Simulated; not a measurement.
With plane-wave PAW PBE, BaO in the rock salt structure (Fm-3m) relaxes to a = 5.574 Å. Ba has 6 nearest neighbours from 2.79 Å (octahedral); O has 6 nearest neighbours from 2.79 Å (octahedral). Against the elements it lies at -2.51 eV/atom, with no fitted shifts.

The Kohn–Sham gap is 2.10 eV (direct). The valence maximum lies at X and the conduction minimum at X (3 equivalent valleys).

Measured, for comparison: gap (eV) 4.40 [temperature not stated; as given in arXiv:2211.14644] against 2.10 (no spin–orbit coupling); a (Å) 5.540 [room temperature; 300 K; as given in Juan A. Santana, Jaron T. Krogel, Paul R. C. Kent et al., The Journal of Chemical Physics (2016), arXiv:1608.06321] against 5.574; ΔH_f (eV/atom) -2.84 [room temperature; 298 K; as given in arXiv:1811.08952] against -2.51. The calculation is for a static lattice.

The PBE relaxation kept the symmetry of its start. The references are the lowest solids computed at this level, not always the standard phases (solids in place of the gases). Scalar-relativistic: spin–orbit coupling is off unless named, which matters more the heavier the elements.

Potentials: the later of the program's two PAW sets.
